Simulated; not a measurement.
# SiNHO (triplet): one geometry, many settings

What do other methods and options give for SiNHO (triplet) at this geometry, and how long do they take?

Computed with an electronic-structure code, Gaussian basis. Level: the settings change from run to run.

18 further runs of the same task are left out: 1 for a known fault of the program, 4 that didn't finish, 13 set aside as unsound or not needed.

**1. What is computed**

The geometry is a PBE0/def2-TZVP stationary point (not a proven minimum) of the parent state, kept for this charge and spin.

4 atoms, charge 0, spin multiplicity 3.

Atoms are counted from 1 here; the program's logs count them from 0.

Bond lengths: N1–O2 1.335 Å, N1–H4 1.025 Å, O2–Si3 1.558 Å. Angles: O2–N1–H4 102.7°, N1–O2–Si3 169.5°.

**2. CCSD(T)/cc-pVDZ**

The input, in.yaml:

```yaml
crystal:
  periodic: [false, false, false]
  atoms:
    - {symbol: N, position_ang: [0.000000, -0.143210, 1.718396]}
    - {symbol: O, position_ang: [0.000000, 0.058390, 0.398268]}
    - {symbol: Si, position_ang: [0.000000, 0.009037, -1.158961]}
    - {symbol: H, position_ang: [0.000000, 0.811436, 2.092278]}
basis:
  gaussian: {orbitals: cc-pVDZ}
magnetization: {spin_polarized: false, initial_magnetization: 2}
hamiltonian: {xc: {name: PBE}}
correlation: {method: ccsd_t, electrons: outside_noble_gas}
```

Launch:

```
> dft run in.yaml --threads 1 --pin off --events-out ev --progress --plain --max-ram 2393MiB
```

Output, cut to the lines that bear on the results:

```text
Functional definition: PBE
  name "PBE"
  cite "Perdew, Burke & Ernzerhof, Phys. Rev. Lett. 77, 3865 (1996) doi:10.1103/PhysRevLett.77.3865"
  parent pbe
[...]
497 factors; integrals over basis functions are off by at most 1.6e-3 eV
[...]
mean field -11418.22376350 eV, -419.6119837586 hartree, gradient 2.1e-9 eV, S^2 2.000000; 9 other end points of the search recorded, 0 dependent functions left out
[...]
7 core orbitals not correlated: weight in the atoms' cores, before any rotation towards them, 1.000 or more for the frozen orbitals, at most 0.000 for the correlated occupied ones
reference -11391.89626407 eV, -418.6444659998 hartree; 9, 7 occupied and 35, 37 virtual orbitals, 497 factors
second order -11.30384593 eV of doubles, -0.74645744 eV of singles
cycle   1  -11.53729729 eV  change    5.1e-1 eV  update   1.2e-1
[...]
cycle  11  -12.13103783 eV  change   -1.2e-5 eV  update   1.3e-5
perturbative correction -0.39457154 eV, -0.0145002365 hartree
Total energy: -11404.42187343 eV, -419.1047736537 hartree
```

Wall time 13 s (1 thread of Arm Neoverse V2, shared host).

From the report: correlation -12.5256 eV; T1 0.027; largest double amplitude 0.09. The orbitals are Kohn-Sham ones, so correlation energy and T1 don't compare with those on Hartree-Fock orbitals.

**3. CCSD/6-31G**

Changes to in.yaml since step 2:

```diff
@@ -8,5 +8,6 @@
 basis:
-  gaussian: {orbitals: cc-pVDZ}
+  gaussian: {orbitals: 6-31G, point_charges: [{charge: 1.00, position_ang: [4.175, 0.320, 0.476]}]}
 magnetization: {spin_polarized: false, initial_magnetization: 2}
-hamiltonian: {xc: {name: PBE}}
-correlation: {method: ccsd_t, electrons: outside_noble_gas}
+hamiltonian: {xc: {name: PBE0}}
+correlation: {method: ccsd, electrons: outside_noble_gas}
+scf: {lower_state_search: light}
```

Same command.

Output, cut to the lines that bear on the results:

```text
Functional definition: PBE0
  name "PBE0"
  cite "Adamo & Barone, J. Chem. Phys. 110, 6158 (1999) doi:10.1063/1.478522"
  cite "Perdew, Burke & Ernzerhof, Phys. Rev. Lett. 77, 3865 (1996) doi:10.1103/PhysRevLett.77.3865"
  parent pbe
[...]
383 factors; integrals over basis functions are off by at most 2.9e-4 eV
[...]
mean field -11416.44226447 eV, -419.5465148768 hartree, gradient 7.9e-6 eV, S^2 2.000000; 2 other end points of the search recorded, 0 dependent functions left out
[...]
7 core orbitals not correlated: weight in the atoms' cores, before any rotation towards them, 1.000 or more for the frozen orbitals, at most 0.000 for the correlated occupied ones
reference -11389.99433185 eV, -418.5745712801 hartree; 9, 7 occupied and 17, 19 virtual orbitals, 383 factors
second order -6.83637476 eV of doubles, -0.37951249 eV of singles
cycle   1  -6.87419026 eV  change    3.3e-1 eV  update   1.0e-1
[...]
cycle  17  -7.29916049 eV  change    3.9e-6 eV  update   1.4e-5
Total energy: -11397.29349235 eV, -418.8428104807 hartree
```

Wall time 2.1 s (1 thread of Arm Neoverse V2, shared host).

From the report: correlation -7.2992 eV; T1 0.017; largest double amplitude 0.07. The orbitals are Kohn-Sham ones, so correlation energy and T1 don't compare with those on Hartree-Fock orbitals.

**4. MP2 on ROHF/cc-pVDZ**

The input, in.yaml:

```yaml
crystal:
  periodic: [false, false, false]
  atoms:
    - {symbol: N, position_ang: [0.000000, -0.143210, 1.718396]}
    - {symbol: O, position_ang: [0.000000, 0.058390, 0.398268]}
    - {symbol: Si, position_ang: [0.000000, 0.009037, -1.158961]}
    - {symbol: H, position_ang: [0.000000, 0.811436, 2.092278]}
basis:
  gaussian: {orbitals: cc-pVDZ}
magnetization: {spin_polarized: false, initial_magnetization: 2}
correlation: {method: mp2, electrons: outside_noble_gas}
accuracy: high
scf: {lower_state_search: light}
output: {forces: true}
```

Launched as before.

Output, cut to the lines that bear on the results:

```text
Functional definition: HF
  name "HF"
  cite "Fock, Z. Phys. 61, 126 (1930) doi:10.1007/BF01340294"
  parent pbe
[...]
1056 factors; integrals over basis functions are off by at most 3.7e-9 eV
[...]
mean field -11392.89621147 eV, -418.6812133891 hartree, gradient 1.4e-8 eV, S^2 2.000000; 13 other end points of the search recorded, 0 dependent functions left out
[...]
7 core orbitals not correlated: weight in the atoms' cores, before any rotation towards them, 1.000 or more for the frozen orbitals, at most 0.000 for the correlated occupied ones
reference -11392.89621147 eV, -418.6812133891 hartree; 9, 7 occupied and 35, 37 virtual orbitals, 1056 factors
second order -10.30843880 eV of doubles, -0.15033148 eV of singles
[...]
Total energy: -11403.35498175 eV, -419.0655661077 hartree
Atom 0 at     0.000000    -0.143210     1.718396 Å, force    -0.000000    -1.009436     0.513277 eV/Å
Atom 1 at     0.000000     0.058390     0.398268 Å, force    -0.000000     0.848119     4.610005 eV/Å
Atom 2 at     0.000000     0.009037    -1.158961 Å, force     0.000000    -0.409982    -5.278146 eV/Å
Atom 3 at     0.000000     0.811436     2.092278 Å, force     0.000000     0.571298     0.154864 eV/Å
Dipole moment:     0.000000     0.288416     0.195145 e Å
```

Wall time 8 s (1 thread of Arm Neoverse V2, shared host).

**5. CCSD on ROHF/6-31G**

Changes to in.yaml since step 4:

```diff
@@ -8,7 +8,6 @@
 basis:
-  gaussian: {orbitals: cc-pVDZ}
+  gaussian: {orbitals: 6-31G}
 magnetization: {spin_polarized: false, initial_magnetization: 2}
-correlation: {method: mp2, electrons: outside_noble_gas}
+correlation: {method: ccsd, electrons: valence}
 accuracy: high
-scf: {lower_state_search: light}
 output: {forces: true}
```

Launched as before.

Output, cut to the lines that bear on the results:

```text
Functional definition: HF
  name "HF"
  cite "Fock, Z. Phys. 61, 126 (1930) doi:10.1007/BF01340294"
  parent pbe
[...]
717 factors; integrals over basis functions are off by at most 3.6e-9 eV
[...]
mean field -11390.33955539 eV, -418.5872580113 hartree, gradient 1.9e-8 eV, S^2 2.000000; 12 other end points of the search recorded, 0 dependent functions left out
[...]
determinant -11390.33955539 eV, -418.5872580113 hartree, with singles and doubles -11397.26894542 eV, -418.8419083980 hartree
determinant -11390.31538216 eV, -418.5863696614 hartree, with singles and doubles -11397.23980025 eV, -418.8408373327 hartree
determinant -11387.78391168 eV, -418.4933398369 hartree, with singles and doubles -11394.87536142 eV, -418.7539458082 hartree
determinant -11387.57738433 eV, -418.4857500971 hartree, with singles and doubles -11394.53646779 eV, -418.7414916969 hartree
[...]
7 core orbitals not correlated: weight in the atoms' cores, before any rotation towards them, 1.000 or more for the frozen orbitals, at most 0.000 for the correlated occupied ones
reference -11390.33955539 eV, -418.5872580113 hartree; 9, 7 occupied and 17, 19 virtual orbitals, 717 factors
second order -6.26353010 eV of doubles, -0.06670069 eV of singles
cycle   1  -6.93047234 eV  change    2.4e-6 eV  update   3.9e-6
[...]
cycle  14  -6.93046773 eV  change   4.4e-11 eV  update   1.9e-9
[...]
Total energy: -11397.27002313 eV, -418.8419480028 hartree
Atom 0 at     0.000000    -0.143210     1.718396 Å, force     0.000000    -1.216492     1.997803 eV/Å
Atom 1 at     0.000000     0.058390     0.398268 Å, force    -0.000000     0.835430     3.959566 eV/Å
Atom 2 at     0.000000     0.009037    -1.158961 Å, force     0.000000    -0.406316    -6.542328 eV/Å
Atom 3 at     0.000000     0.811436     2.092278 Å, force     0.000000     0.787377     0.584959 eV/Å
Dipole moment:    -0.000000     0.327808     0.081193 e Å
```

Wall time 5.5 s (1 thread of Arm Neoverse V2, shared host).

From the report: correlation -6.9305 eV; T1 0.027; largest double amplitude 0.08.

**6. CCSD/6-31G***

Changes to in.yaml since step 5:

```diff
@@ -8,6 +8,6 @@
 basis:
-  gaussian: {orbitals: 6-31G}
+  gaussian: {orbitals: "6-31G*"}
 magnetization: {spin_polarized: false, initial_magnetization: 2}
+hamiltonian: {xc: {name: PBE}}
 correlation: {method: ccsd, electrons: valence}
-accuracy: high
-output: {forces: true}
+scf: {lower_state_search: off}
```

Same command.

Output, cut to the lines that bear on the results:

```text
Functional definition: PBE
  name "PBE"
  cite "Perdew, Burke & Ernzerhof, Phys. Rev. Lett. 77, 3865 (1996) doi:10.1103/PhysRevLett.77.3865"
  parent pbe
[...]
462 factors; integrals over basis functions are off by at most 1.2e-3 eV
[...]
mean field -11417.62328481 eV, -419.5899165739 hartree, gradient 1.4e-6 eV, S^2 2.000000; 0 other end points of the search recorded, 0 dependent functions left out
7 core orbitals not correlated: weight in the atoms' cores, before any rotation towards them, 1.000 or more for the frozen orbitals, at most 0.000 for the correlated occupied ones
reference -11391.23756377 eV, -418.6202592105 hartree; 9, 7 occupied and 35, 37 virtual orbitals, 462 factors
second order -10.99452640 eV of doubles, -0.72692068 eV of singles
cycle   1  -11.18050056 eV  change    5.4e-1 eV  update   1.2e-1
[...]
cycle  11  -11.76326696 eV  change   -1.2e-5 eV  update   1.2e-5
Total energy: -11403.00083073 eV, -419.0525512978 hartree
Checks for a lower state left out: stability, starts, cluster_reference, orbital_swaps, neighbouring_geometries, increment
```

Run time: 1.7 s. Hardware: 1 thread of Arm Neoverse V2, shared host.

From the report: correlation -11.7633 eV; T1 0.027; largest double amplitude 0.08. The orbitals are Kohn-Sham ones, so correlation energy and T1 don't compare with those on Hartree-Fock orbitals.

**7. CCSDT on UHF/STO-3G**

Changes to in.yaml since step 6:

```diff
@@ -8,6 +8,5 @@
 basis:
-  gaussian: {orbitals: "6-31G*"}
-magnetization: {spin_polarized: false, initial_magnetization: 2}
-hamiltonian: {xc: {name: PBE}}
-correlation: {method: ccsd, electrons: valence}
+  gaussian: {orbitals: STO-3G}
+magnetization: {spin_polarized: true, initial_magnetization: 2}
+correlation: {method: ccsdt, electrons: outside_noble_gas}
 scf: {lower_state_search: off}
```

The command is unchanged.

Output, cut to the lines that bear on the results:

```text
Functional definition: HF
  name "HF"
  cite "Fock, Z. Phys. 61, 126 (1930) doi:10.1007/BF01340294"
  parent pbe
[...]
346 factors; integrals over basis functions are off by at most 3.8e-8 eV
[...]
mean field -11255.13583253 eV, -413.6186128405 hartree, gradient 2.1e-6 eV, S^2 2.010577; 0 other end points of the search recorded, 0 dependent functions left out
7 core orbitals not correlated: weight in the atoms' cores, before any rotation towards them, 1.000 or more for the frozen orbitals, at most 0.000 for the correlated occupied ones
reference -11255.13583253 eV, -413.6186128405 hartree; 9, 7 occupied and 4, 6 virtual orbitals, 346 factors
second order -2.43570260 eV of doubles, -0.00000000 eV of singles
cycle   1  -2.76687764 eV  change   -3.3e-1 eV  update   1.0e-1
[...]
cycle  20  -3.30971741 eV  change   -3.5e-7 eV  update   9.6e-7
Total energy: -11258.44554994 eV, -413.7402427120 hartree
Checks for a lower state left out: stability, starts, cluster_reference, orbital_swaps, neighbouring_geometries, increment
```

Wall time 0.81 s (1 thread of Arm Neoverse V2, shared host).

From the report: ⟨S²⟩ of the determinant 2.011 (pure triplet: 2.00); correlation -3.3097 eV; T1 0.026; largest double amplitude 0.07.

**8. All runs side by side**

Where basis and cores are those of an earlier UCCSDT(Q)/cc-pVDZ run (-11404.5730 eV), and the state is the same kind, the miss against it is given.

| level | correlated | functions | energy (eV) | from UCCSDT(Q) (meV) | time |
| --- | --- | --- | --- | --- | --- |
| CCSD(T)/cc-pVDZ (on PBE orbitals) | outside noble gas | 51 | -11404.4219 | 151.1 | 13 s |
| CCSD/6-31G (beside a point charge, on PBE0 orbitals) | outside noble gas | 33 | -11397.2935 |  | 2.1 s |
| MP2 on ROHF/cc-pVDZ | outside noble gas | 51 | -11403.3550 | 1218.0 | 8 s |
| CCSD on ROHF/6-31G | valence | 33 | -11397.2700 |  | 5.5 s |
| CCSD/6-31G* (on PBE orbitals) | valence | 51 | -11403.0008 |  | 1.7 s |
| CCSDT on UHF/STO-3G | outside noble gas | 20 | -11258.4455 |  | 0.81 s |

**9. What came out**

| quantity | value |
| --- | --- |
| runs | 6 |
| quickest | CCSDT on UHF/STO-3G, 0.81 s |
| slowest | CCSD(T)/cc-pVDZ (on PBE orbitals), 13 s |

Total energies in different bases, with other cores or another treatment of relativity can't be set against each other. CCSD(T)/cc-pVDZ (on PBE orbitals) took 16 times as long as CCSDT on UHF/STO-3G; the jobs differ in more than the method. Among the correlated runs with a miss given, it spans +151 to +1218 meV. Cores frozen from Kohn-Sham orbitals shift the total energy.
